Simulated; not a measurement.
# C₄H₁₂Si: single points with varied inputs, part 2 of 2

Gaussian basis; the settings change from run to run. The steps go on from the part before.

### Step 7. wB97M-V/6-31++G**

Set apart from the defaults: the search for lower states set to full.

in.yaml reads:

```yaml
crystal:
  periodic: [false, false, false]
  atoms:
    - {symbol: C, position_ang: [0.158763, 0.702066, -2.019726]}
    - {symbol: C, position_ang: [0.973562, 0.973491, -0.758311]}
    - {symbol: Si, position_ang: [1.125391, -0.516558, 0.376664]}
    - {symbol: C, position_ang: [-0.558519, -1.164855, 0.901661]}
    - {symbol: C, position_ang: [-1.423903, -0.123013, 1.604808]}
    - {symbol: H, position_ang: [0.110240, 1.581265, -2.667465]}
    - {symbol: H, position_ang: [0.590847, -0.113366, -2.606254]}
    - {symbol: H, position_ang: [-0.869554, 0.418346, -1.779931]}
    - {symbol: H, position_ang: [1.985047, 1.301664, -1.021169]}
    - {symbol: H, position_ang: [0.531847, 1.799141, -0.189352]}
    - {symbol: H, position_ang: [1.906720, -0.135029, 1.590271]}
    - {symbol: H, position_ang: [1.873048, -1.599181, -0.328899]}
    - {symbol: H, position_ang: [-1.072771, -1.552144, 0.015050]}
    - {symbol: H, position_ang: [-0.398378, -2.030274, 1.553809]}
    - {symbol: H, position_ang: [-2.385329, -0.539116, 1.916945]}
    - {symbol: H, position_ang: [-1.635161, 0.729126, 0.953147]}
    - {symbol: H, position_ang: [-0.930548, 0.268038, 2.498854]}
basis:
  gaussian: {orbitals: "6-31++G**"}
hamiltonian: {xc: {name: wB97M-V}}
scf: {lower_state_search: full}
output: {forces: true}
```

Command:

```
> dft run in.yaml --threads 4 --pin off --events-out ev --progress --plain --max-ram 11315MiB
```

Output (excerpt; [...] marks lines left out):

```text
Functional definition: wB97M-V
  name "wB97M-V"
  cite "Mardirossian & Head-Gordon, J. Chem. Phys. 144, 214110 (2016) doi:10.1063/1.4952647"
  cite "Becke, J. Chem. Phys. 107, 8554 (1997) doi:10.1063/1.475007"
  cite "Vydrov & Van Voorhis, J. Chem. Phys. 133, 244103 (2010) doi:10.1063/1.3521275"
  # Of w^i u^j: cxij and so on, Table III.
[...]
  gx(w, u) = 1 - cx + cx01*u + cx10*w
  gss(w, u) = css00 + css04*u^4 + css10*w + css20*w^2 + css43*w^4*u^3
  gos(w, u) = cos00 + cos10*w + (cos20 + cos21*u)*w^2 + (cos60 + cos61*u)*w^6
[...]
      + integral(e_c_pw_mod_opposite_spin*gos(b97_w_opposite, b97_u_opposite)) + vv10(b, c)
1555 factors; integrals over basis functions are off by at most 1.1e-3 eV
456 factors; integrals over basis functions are off by at most 1.1e-5 eV
[...]
Atom 7 at    -0.869554     0.418346    -1.779931 Å, force    -0.087976    -0.017562     0.013545 eV/Å
Atom 8 at     1.985047     1.301664    -1.021169 Å, force     0.062071     0.034739    -0.024532 eV/Å
Atom 9 at     0.531847     1.799141    -0.189352 Å, force    -0.032116     0.072087     0.032464 eV/Å
Atom 10 at     1.906720    -0.135029     1.590271 Å, force    -0.030963    -0.010485    -0.041402 eV/Å
Atom 11 at     1.873048    -1.599181    -0.328899 Å, force    -0.029487     0.038200     0.021327 eV/Å
Atom 12 at    -1.072771    -1.552144     0.015050 Å, force    -0.050223    -0.034311    -0.059803 eV/Å
Atom 13 at    -0.398378    -2.030274     1.553809 Å, force    -0.004536    -0.061139     0.043661 eV/Å
Atom 14 at    -2.385329    -0.539116     1.916945 Å, force    -0.058828    -0.013459     0.021370 eV/Å
Atom 15 at    -1.635161     0.729126     0.953147 Å, force    -0.026257     0.069953    -0.051514 eV/Å
Atom 16 at    -0.930548     0.268038     2.498854 Å, force     0.030104     0.028656     0.069035 eV/Å
Dipole moment:    -0.137574     0.063082    -0.045711 e Å
```

It took 11 s on 4 threads of Arm Neoverse V2, shared host; peak memory 0.67 GiB.

Largest force 0.240 eV/Å, dipole 0.76 D.

### Step 8. HF/aug-pcseg-2

This run has finite nuclei.

in.yaml, as its differences from that of step 7:

```diff
@@ -21,5 +21,4 @@
 basis:
-  gaussian: {orbitals: "6-31++G**"}
-hamiltonian: {xc: {name: wB97M-V}}
-scf: {lower_state_search: full}
+  gaussian: {orbitals: aug-pcseg-2, nuclear_model: gaussian}
+hamiltonian: {xc: {name: HF}}
 output: {forces: true}
```

Same command.

Output (excerpt; [...] marks lines left out):

```text
Functional definition: HF
  name "HF"
  cite "Fock, Z. Phys. 61, 126 (1930) doi:10.1007/BF01340294"
  parent pbe
[...]
2233 factors; their error is unknown
[...]
mean field -12176.07451262 eV, -447.4624850992 hartree, gradient 2.2e-5 eV, S^2 0.000000; 0 other end points of the search recorded, 0 dependent functions left out
[...]
reference -12176.07451262 eV, -447.4624850992 hartree; 25, 25 occupied and 485, 485 virtual orbitals, 2233 factors
Total energy: -12176.07451262 eV, -447.4624850992 hartree
Atom 0 at     0.158763     0.702066    -2.019726 Å, force    -0.269671    -0.021207    -0.457325 eV/Å
Atom 1 at     0.973562     0.973491    -0.758311 Å, force     0.251551     0.366665     0.193010 eV/Å
Atom 2 at     1.125391    -0.516558     0.376664 Å, force     0.307480    -0.140980     0.102151 eV/Å
[...]
Atom 7 at    -0.869554     0.418346    -1.779931 Å, force     0.313410     0.101295    -0.086148 eV/Å
Atom 8 at     1.985047     1.301664    -1.021169 Å, force    -0.294445    -0.078565     0.040719 eV/Å
Atom 9 at     0.531847     1.799141    -0.189352 Å, force     0.122773    -0.221879    -0.199002 eV/Å
Atom 10 at     1.906720    -0.135029     1.590271 Å, force    -0.083385    -0.044622    -0.148820 eV/Å
Atom 11 at     1.873048    -1.599181    -0.328899 Å, force    -0.086799     0.122655     0.092284 eV/Å
Atom 12 at    -1.072771    -1.552144     0.015050 Å, force     0.117110     0.111899     0.278733 eV/Å
Atom 13 at    -0.398378    -2.030274     1.553809 Å, force    -0.076411     0.248604    -0.163929 eV/Å
Atom 14 at    -2.385329    -0.539116     1.916945 Å, force     0.293006     0.129044    -0.088441 eV/Å
Atom 15 at    -1.635161     0.729126     0.953147 Å, force     0.047504    -0.266788     0.206053 eV/Å
Atom 16 at    -0.930548     0.268038     2.498854 Å, force    -0.153892    -0.121102    -0.253456 eV/Å
Dipole moment:    -0.136982     0.062811    -0.045515 e Å
```

Run time: 12 s. Hardware: 4 threads of Arm Neoverse V2, shared host; peak memory 1.5 GiB.

Largest force 0.531 eV/Å, dipole 0.76 D.

### Step 9. PBE0-DH/x2c-TZVPPall

in.yaml, as its differences from that of step 8:

```diff
@@ -21,4 +21,4 @@
 basis:
-  gaussian: {orbitals: aug-pcseg-2, nuclear_model: gaussian}
-hamiltonian: {xc: {name: HF}}
+  gaussian: {orbitals: x2c-TZVPPall}
+hamiltonian: {xc: {name: PBE0-DH}}
 output: {forces: true}
```

Same command.

Output (excerpt; [...] marks lines left out):

```text
Functional definition: PBE0-DH
  name "PBE0-DH"
  cite "Brémond & Adamo, J. Chem. Phys. 135, 024106 (2011) doi:10.1063/1.3604569"
  cite "Perdew, Burke & Ernzerhof, Phys. Rev. Lett. 77, 3865 (1996) doi:10.1103/PhysRevLett.77.3865"
[...]
1896 factors; integrals over basis functions are off by at most 9.7e-4 eV
[...]
mean field -12229.51954566 eV, -449.4265538370 hartree, gradient 4.6e-6 eV, S^2 0.000000; 0 other end points of the search recorded, 0 dependent functions left out
9 core orbitals not correlated: weight in the atoms' cores, before any rotation towards them, 1.000 or more for the frozen orbitals, at most 0.000 for the correlated occupied ones
reference -12229.51957081 eV, -449.4265547612 hartree; 16, 16 occupied and 309, 309 virtual orbitals, 1896 factors
second order -28.06055725 eV of doubles, -0.00000000 eV of singles
[...]
Atom 7 at    -0.869554     0.418346    -1.779931 Å, force     0.142361     0.039128    -0.025355 eV/Å
Atom 8 at     1.985047     1.301664    -1.021169 Å, force    -0.136764    -0.045775     0.028587 eV/Å
Atom 9 at     0.531847     1.799141    -0.189352 Å, force     0.053813    -0.111087    -0.080403 eV/Å
Atom 10 at     1.906720    -0.135029     1.590271 Å, force    -0.058722    -0.028669    -0.092071 eV/Å
Atom 11 at     1.873048    -1.599181    -0.328899 Å, force    -0.056635     0.081562     0.053751 eV/Å
Atom 12 at    -1.072771    -1.552144     0.015050 Å, force     0.064380     0.056908     0.119697 eV/Å
Atom 13 at    -0.398378    -2.030274     1.553809 Å, force    -0.024175     0.119558    -0.082049 eV/Å
Atom 14 at    -2.385329    -0.539116     1.916945 Å, force     0.136815     0.054784    -0.044659 eV/Å
Atom 15 at    -1.635161     0.729126     0.953147 Å, force     0.033282    -0.119662     0.083702 eV/Å
Atom 16 at    -0.930548     0.268038     2.498854 Å, force    -0.063796    -0.058453    -0.122508 eV/Å
Dipole moment:    -0.146423     0.067140    -0.048652 e Å
```

Wall time 25 s (4 threads of Arm Neoverse V2, shared host); peak memory 1.3 GiB.

Largest force 0.154 eV/Å, dipole 0.81 D.

### Step 10. BHLYP/def2-TZVPP

Set apart from the defaults: multiplicity 3, a grid of angular degree 11.

in.yaml, as its differences from that of step 9:

```diff
@@ -21,4 +21,5 @@
 basis:
-  gaussian: {orbitals: x2c-TZVPPall}
-hamiltonian: {xc: {name: PBE0-DH}}
+  gaussian: {orbitals: def2-TZVPP, final_grid: {core_spheres: 5, valence_spheres: 4, degree: 11}}
+magnetization: {spin_polarized: true, initial_magnetization: 2}
+hamiltonian: {xc: {name: BHLYP}}
 output: {forces: true}
```

The command is unchanged.

Output (excerpt; [...] marks lines left out):

```text
Functional definition: BHLYP
  name "BHLYP"
  cite "Becke, J. Chem. Phys. 98, 1372 (1993) doi:10.1063/1.464304"
  cite "Becke, Phys. Rev. A 38, 3098 (1988) doi:10.1103/PhysRevA.38.3098"
  cite "Lee, Yang & Parr, Phys. Rev. B 37, 785 (1988) doi:10.1103/PhysRevB.37.785"
[...]
1902 factors; their error is unknown
[...]
mean field -12213.08817029 eV, -448.8227119298 hartree, gradient 6.7e-6 eV, S^2 2.006676; 6 other end points of the search recorded, 0 dependent functions left out
[...]
reference -12213.08843512 eV, -448.8227216622 hartree; 26, 24 occupied and 308, 310 virtual orbitals, 1902 factors
Total energy: -12213.08843512 eV, -448.8227216622 hartree
Atom 0 at     0.158763     0.702066    -2.019726 Å, force     0.033354    -1.654867     0.821200 eV/Å
Atom 1 at     0.973562     0.973491    -0.758311 Å, force    -1.395720     4.265970    -4.281655 eV/Å
[...]
Atom 7 at    -0.869554     0.418346    -1.779931 Å, force     0.174297     0.244495    -0.084087 eV/Å
Atom 8 at     1.985047     1.301664    -1.021169 Å, force     0.790707    -0.940041     0.426817 eV/Å
Atom 9 at     0.531847     1.799141    -0.189352 Å, force    -0.422935    -0.237332     0.939029 eV/Å
Atom 10 at     1.906720    -0.135029     1.590271 Å, force    -0.164372     0.575040    -0.492883 eV/Å
Atom 11 at     1.873048    -1.599181    -0.328899 Å, force    -0.160759     0.590717    -0.139692 eV/Å
Atom 12 at    -1.072771    -1.552144     0.015050 Å, force     0.153360     0.131551     0.319727 eV/Å
Atom 13 at    -0.398378    -2.030274     1.553809 Å, force     0.452963     0.260072    -0.009042 eV/Å
Atom 14 at    -2.385329    -0.539116     1.916945 Å, force     0.172113    -0.034126    -0.031195 eV/Å
Atom 15 at    -1.635161     0.729126     0.953147 Å, force     0.048138    -0.126180     0.134187 eV/Å
Atom 16 at    -0.930548     0.268038     2.498854 Å, force    -0.133257    -0.084125    -0.353956 eV/Å
Dipole moment:    -0.311160    -0.077907    -0.123529 e Å
```

Wall time 37 s (4 threads of Arm Neoverse V2, shared host); peak memory 2 GiB.

Largest force 6.203 eV/Å, dipole 1.65 D, ⟨S²⟩ 2.007.

### Step 11. All runs side by side

```
               level  charge  multiplicity               geometry  functions  energy (eV)   time
      B3LYP5/cc-pVDZ       0             1                relaxed        134   -12217.509  1.5 s
    BLYP/aug-pcseg-2       1             2                relaxed        510   -12212.399   57 s
  PBE0-DH/def2-TZVPD       0             1  relaxed, point charge        299   -12214.789   49 s
  PBE0-DH/def2-mTZVP       0             1                 shaken        134   -12202.582    9 s
    CAM-B3LYP/6-31G*       0             1                 shaken        103   -12205.615  1.4 s
   wB97M-V/6-31++G**       0             1                relaxed        171   -12218.362   11 s
      HF/aug-pcseg-2       0             1                relaxed        510   -12176.075   12 s
PBE0-DH/x2c-TZVPPall       0             1                relaxed        334   -12233.027   25 s
    BHLYP/def2-TZVPP       0             3                relaxed        334   -12213.088   37 s
```

### Step 12. What came out

This closing draws on all 2 parts.

```
                                         quantity                    value
                                             runs                        9
                                         quickest  CAM-B3LYP/6-31G*, 1.4 s
                                          slowest   BLYP/aug-pcseg-2, 57 s
spread of total energies, same state and geometry                  57.0 eV
                  dipole, same state and geometry           0.76 to 0.81 D
```

In words: Run time spans a factor of 39, from CAM-B3LYP/6-31G* to BLYP/aug-pcseg-2. The jobs differ in tasks and options as well as level. The totals spread over 57 eV; they can't be compared across methods or bases. Some of these runs are scalar-relativistic and others not, which shifts the totals of all-electron atoms past neon by several eV an atom and more; core potentials, where a basis has them, take the core out of the total altogether. At the PBE0-D4/def2-TZVP geometry and in the same state, the sound runs without point charges leave forces up to 0.53 eV/Å (HF/aug-pcseg-2). At that geometry and state the dipole changes by 7 % between the lowest and highest value.
